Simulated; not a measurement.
**Property card for AlCo**

AlCo:
```xyz
2
Lattice="2.8241 0.0000 0.0000 0.0000 2.8241 0.0000 0.0000 0.0000 2.8241" Properties=species:S:1:pos:R:3 pbc="T T T"
Al     1.4121     1.4121     1.4121
Co     0.0000     0.0000     0.0000
```
The run is spin-polarised; directions of the spins, atom by atom: 0 0.

Space group Pm-3m (No. 221), CsCl type; conventional cell a = b = c = 2.8241 Å, α = β = γ = 90.00°.

Method: the unnamed program at the r²SCAN level (PAW). The cell and atoms are relaxed at this level. Other levels are named where they apply.

**Cell and energy**

- Volume per atom = 11.26 Å³
- Density = 6.33 g/cm³
- Formation energy from the elements (no fitted shifts) = -0.53 eV/atom

**Electronic structure**

* **Electronic character**: metallic (no gap)
* **Density of states at the Fermi level**: 0.30 states/eV per atom (mean over ±0.08 eV)

**Magnetism**

Magnetic order: ferromagnetic
Net moment: 0.05 μB per atom

**Mechanics**

- Bulk modulus (Birch–Murnaghan fit): 194 GPa
- Pressure derivative B′: 4.5
- Elastic constants (relaxed ions, GPa): C11 = 302, C12 = 140, C44 = 163
- Mechanical stability: stable (all eigenvalues of C positive)
- Hill bulk and shear moduli: 194 and 123 GPa
- Young's modulus: 305 GPa
- Poisson's ratio: 0.24
- Debye temperature from the elastic constants: 649 K

**Charges**

Bader charges: Al +2.06, Co -2.06 e

Measured values beside these (the calculation is for a static lattice, so differences also hold thermal and zero-point effects unless the basis says static lattice):

| quantity | measured | r²SCAN | basis and source |
|---|---|---|---|
| a (Å) | 2.861 | 2.824 | room temperature; as given in arXiv:1910.09660 |
| B₀ (GPa) | 162 | 194 | room temperature; as given in arXiv:1910.09660 |
| ΔH_f (eV/atom) | -0.54 | -0.53 | room temperature; 298 K; as given in Amanda Wang, Ryan Kingsbury, Matthew McDermott et al., Scientific Reports (2021), doi:10.1038/s41598-021-94550-5 |

The cell was relaxed with r²SCAN under the symmetry of its start. Spin order of the final state: ferromagnetic, the only order run, not a proven ground state. The cell computed holds one magnetic atom, so no antiferromagnetic order was within reach. Other orbital occupations within this spin state were not tried. For itinerant 3d metals, meta-GGAs of the SCAN family and hybrids are commonly reported to give too large moments. As this level gives no gap, shear constants depend on the k-mesh and smearing (Fermi–Dirac, 0.1 eV here). The references are the lowest solids computed at this level, not always the standard phases.

Potentials: the later of the program's two PAW sets.
